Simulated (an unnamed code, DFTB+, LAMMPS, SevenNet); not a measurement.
Elastic constant C44 of hcp Zr: levels of theory against measurement

Reference value: 36.3 GPa (measured, 4 K, zero-point motion not removed; as tabulated in Clouet (2012), arXiv:1210.1082).

What do Lennard-Jones jacobson2022, GFN1-xTB as cut by DFTB+, SevenNet-l3i5, LDA, PBE, PBEsol, r²SCAN, HSE06 give, and how far is each from the reference?


```json
[
 {"level (code)": "Lennard-Jones jacobson2022 (LAMMPS)", "value (GPa)": "162", "cell (Å³/atom)": "23.19", "difference (%)": "+346"},
 {"level (code)": "GFN1-xTB as cut by DFTB+", "value (GPa)": "19.0", "cell (Å³/atom)": "41.08", "difference (%)": "-48"},
 {"level (code)": "SevenNet-l3i5", "value (GPa)": "25.5", "cell (Å³/atom)": "23.48", "difference (%)": "-30"},
 {"level (code)": "LDA (unnamed code)", "value (GPa)": "17.0", "cell (Å³/atom)": "21.78", "difference (%)": "-53"},
 {"level (code)": "PBE (unnamed code)", "value (GPa)": "26.6", "cell (Å³/atom)": "23.39", "difference (%)": "-27"},
 {"level (code)": "PBEsol (unnamed code)", "value (GPa)": "22.2", "cell (Å³/atom)": "22.46", "difference (%)": "-39"},
 {"level (code)": "r²SCAN (unnamed code)", "value (GPa)": "34.4", "cell (Å³/atom)": "23.50", "difference (%)": "-5.2"},
 {"level (code)": "HSE06 (unnamed code)", "value (GPa)": "44.7", "cell (Å³/atom)": "23.49", "difference (%)": "+23"}
]
```

Leaving aside Lennard-Jones jacobson2022 (a pair potential fitted to the lattice constant and cohesive energy, not to elastic constants, and the furthest off of all rows): Closest of the ranked levels: r²SCAN (-5.2 %). Among them LDA (-53 %) misses by most.

The reference isn't brought to a static lattice, while the calculations are for one, so the differences are not the levels' errors alone.  GFN1-xTB as cut by DFTB+: the relaxed volume lies over a fifth from the starting cell. GFN1-xTB as cut by DFTB+: the method was fitted mainly to molecules. GFN1-xTB as cut by DFTB+: codes differ in how they cut the long-range tail of xTB's charge interaction in a crystal, so the value belongs to this code. HSE06: hybrids on metals are sensitive to the k mesh. Each level is taken at its own relaxed cell. Cutoffs and k meshes differ between the levels. The unnamed code's density-functional and Hartree–Fock values are scalar-relativistic unless marked +SOC, with PAW data made under PBE.

Lennard-Jones jacobson2022 was fitted to the metal's lattice constant and cohesive energy: C44 lay outside the fit, and is far off. Machine-learned potentials (SevenNet-l3i5) are trained on DFT data: a solid inside that data is no test of them.

Differences are worked out from the printed values.

The unnamed code is a program for electronic structure.
